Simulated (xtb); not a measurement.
xtb input (GFN1-xTB):

```bash
xtb mol.xyz --gfn 1 --sp --chrg 1 --uhf 0
```
mol.xyz:
```
12

N     -0.00157683    -0.00024839     1.30348651
C      0.00170413     0.00026845    -1.40872082
C      0.00242832     1.18429545     0.66375975
C     -0.00403366    -1.18454834     0.66330053
C     -0.00242719    -1.20598434    -0.71362886
C      0.00415317     1.20625623    -0.71316122
H      0.00301286     0.00047461    -2.49058434
H      0.00410240     2.07112659     1.28013971
H     -0.00719860    -2.07161432     1.27933659
H     -0.00438966    -2.15440561    -1.23046542
H      0.00736564     2.15487440    -1.22963003
H     -0.00280348    -0.00044162     2.31750162
```

Output:

```
-----------------------------------------------------------
     |                   =====================                   |
     |                           x T B                           |
     |                   =====================                   |
     |                         S. Grimme                         |
     |          Mulliken Center for Theoretical Chemistry        |
     |                    University of Bonn                     |
      -----------------------------------------------------------

   xtb is free software: you can redistribute it and/or modify it under
   the terms of the GNU Lesser General Public License as published by
   the Free Software Foundation, either version 3 of the License, or
   (at your option) any later version.

   xtb is distributed in the hope that it will be useful,
   but WITHOUT ANY WARRANTY; without even the implied warranty of
   MERCHANTABILITY or FITNESS FOR A PARTICULAR PURPOSE.  See the
   GNU Lesser General Public License for more details.

   Cite this work as:
   * C. Bannwarth, E. Caldeweyher, S. Ehlert, A. Hansen, P. Pracht,
     J. Seibert, S. Spicher, S. Grimme, WIREs Comput. Mol. Sci., 2020, 11,
     e01493. DOI: 10.1002/wcms.1493

   for GFN2-xTB:
   * C. Bannwarth, S. Ehlert and S. Grimme., J. Chem. Theory Comput., 2019,
     15, 1652-1671. DOI: 10.1021/acs.jctc.8b01176
   for GFN1-xTB:
   * S. Grimme, C. Bannwarth, P. Shushkov, J. Chem. Theory Comput., 2017,
     13, 1989-2009. DOI: 10.1021/acs.jctc.7b00118
   for GFN0-xTB:
   * P. Pracht, E. Caldeweyher, S. Ehlert, S. Grimme, ChemRxiv, 2019, preprint.
     DOI: 10.26434/chemrxiv.8326202.v1
   for GFN-FF:
   * S. Spicher and S. Grimme, Angew. Chem. Int. Ed., 2020, 59, 15665-15673.
     DOI: 10.1002/anie.202004239

   for ALPB and GBSA implicit solvation:
   * S. Ehlert, M. Stahn, S. Spicher, S. Grimme, J. Chem. Theory Comput.,
     2021, 17, 4250-4261. DOI: 10.1021/acs.jctc.1c00471

   for ddCOSMO and CPCM-X implicit solvation:
   * M. Stahn, S. Ehlert, S. Grimme, J. Phys. Chem. A,
     2023, XX, XXXX-XXXX. DOI: 10.1021/acs.jpca.3c04382

   for DFT-D4:
   * E. Caldeweyher, C. Bannwarth and S. Grimme, J. Chem. Phys., 2017,
     147, 034112. DOI: 10.1063/1.4993215
   * E. Caldeweyher, S. Ehlert, A. Hansen, H. Neugebauer, S. Spicher,
     C. Bannwarth and S. Grimme, J. Chem. Phys., 2019, 150, 154122.
     DOI: 10.1063/1.5090222
   * E. Caldeweyher, J.-M. Mewes, S. Ehlert and S. Grimme, Phys. Chem. Chem. Phys.
     2020, 22, 8499-8512. DOI: 10.1039/D0CP00502A

   for sTDA-xTB:
   * S. Grimme and C. Bannwarth, J. Chem. Phys., 2016, 145, 054103.
     DOI: 10.1063/1.4959605

   in the mass-spec context:
   * V. Asgeirsson, C. Bauer and S. Grimme, Chem. Sci., 2017, 8, 4879.
[...]
 printout                       ...        0 min,  0.000 sec (  1.557%)

         :::::::::::::::::::::::::::::::::::::::::::::::::::::
         ::                     SUMMARY                     ::
         :::::::::::::::::::::::::::::::::::::::::::::::::::::
         :: total energy             -16.525615573253 Eh    ::
         :: gradient norm              0.012982148440 Eh/a0 ::
         :: HOMO-LUMO gap              4.004474018645 eV    ::
         ::.................................................::
         :: SCC energy               -16.806163362884 Eh    ::
         :: -> electrostatic           0.117012668163 Eh    ::
         :: repulsion energy           0.285081241353 Eh    ::
         :: dispersion energy         -0.004533451722 Eh    ::
         :: halogen bond corr.         0.000000000000 Eh    ::
         :: add. restraining           0.000000000000 Eh    ::
         :: total charge               1.000000000000 e     ::
         :::::::::::::::::::::::::::::::::::::::::::::::::::::

           -------------------------------------------------
          |                Property Printout                |
           -------------------------------------------------

    * Orbital Energies and Occupations

         #    Occupation            Energy/Eh            Energy/eV
      -------------------------------------------------------------
         1        2.0000           -1.0364321             -28.2028
       ...           ...                  ...                  ...
         3        2.0000           -0.8850327             -24.0830
         4        2.0000           -0.8448375             -22.9892
         5        2.0000           -0.8446074             -22.9829
         6        2.0000           -0.8224901             -22.3811
         7        2.0000           -0.7776641             -21.1613
         8        2.0000           -0.7681998             -20.9038
         9        2.0000           -0.7681856             -20.9034
        10        2.0000           -0.7521301             -20.4665
        11        2.0000           -0.7454414             -20.2845
        12        2.0000           -0.6916056             -18.8195
        13        2.0000           -0.6886480             -18.7391
        14        2.0000           -0.6829213             -18.5832
        15        2.0000           -0.6672691             -18.1573 (HOMO)
        16                         -0.5201074             -14.1528 (LUMO)
        17                         -0.4835589             -13.1583
Note: The following floating-point exceptions are signalling: IEEE_DENORMAL
normal termination of xtb
        18                         -0.3704996             -10.0818
        19                         -0.3309701              -9.0062
        20                         -0.3050517              -8.3009
        21                         -0.2901899              -7.8965
        22                         -0.2828258              -7.6961
        23                         -0.2768298              -7.5329
        24                         -0.2542420              -6.9183
        25                         -0.0168286              -0.4579
        26                         -0.0162428              -0.4420
       ...                                ...                  ...
        36                          0.4449274              12.1071
      -------------------------------------------------------------
                  HL-Gap            0.1471617 Eh            4.0045 eV
             Fermi-level           -0.5936882 Eh          -16.1551 eV

  Mulliken/CM5 charges         n(s)   n(p)   n(d)
     1N    -0.14698 -0.51881   1.436  3.711  0.000
     2C     0.05441  0.00105   1.084  2.861  0.000
     3C     0.15054  0.16653   1.041  2.808  0.000
     4C     0.15054  0.16653   1.041  2.808  0.000
     5C     0.00015 -0.04986   1.069  2.931  0.000
     6C     0.00015 -0.04986   1.069  2.931  0.000
     7H     0.09909  0.15535   0.901  0.000  0.000
     8H     0.10181  0.16775   0.898  0.000  0.000
     9H     0.10181  0.16775   0.898  0.000  0.000
    10H     0.10145  0.15825   0.899  0.000  0.000
    11H     0.10145  0.15825   0.899  0.000  0.000
    12H     0.28556  0.47706   0.714  0.000  0.000

Wiberg/Mayer (AO) data.
largest (>0.10) Wiberg bond orders for each atom

 ---------------------------------------------------------------------------
     #   Z sym  total        # sym  WBO       # sym  WBO       # sym  WBO
 ---------------------------------------------------------------------------
     1   7 N    3.606 --     3 C    1.295     4 C    1.295    12 H    0.887
                             2 C    0.103
     2   6 C    3.967 --     6 C    1.418     5 C    1.418     7 H    0.965
                             1 N    0.103
     3   6 C    3.925 --     6 C    1.475     1 N    1.295     8 H    0.964
     4   6 C    3.925 --     5 C    1.475     1 N    1.295     9 H    0.964
     5   6 C    3.983 --     4 C    1.475     2 C    1.418    10 H    0.964
     6   6 C    3.983 --     3 C    1.475     2 C    1.418    11 H    0.964
     7   1 H    0.991 --     2 C    0.965
     8   1 H    0.987 --     3 C    0.964
     9   1 H    0.987 --     4 C    0.964
    10   1 H    0.989 --     5 C    0.964
    11   1 H    0.989 --     6 C    0.964
    12   1 H    0.923 --     1 N    0.887
 ---------------------------------------------------------------------------

Topologies differ in total number of bonds
Writing topology from bond orders to xtbtopo.mol

 dipole moment from electron density (au)
     X       Y       Z
  -0.0012  -0.0002   1.0188  total (Debye):    2.589

           -------------------------------------------------
          | TOTAL ENERGY              -16.525615573253 Eh   |
          | GRADIENT NORM               0.012982148440 Eh/α |
          | HOMO-LUMO GAP               4.004474018645 eV   |
           -------------------------------------------------

------------------------------------------------------------------------
------------------------------------------------------------------------
 total:
 SCF:
```
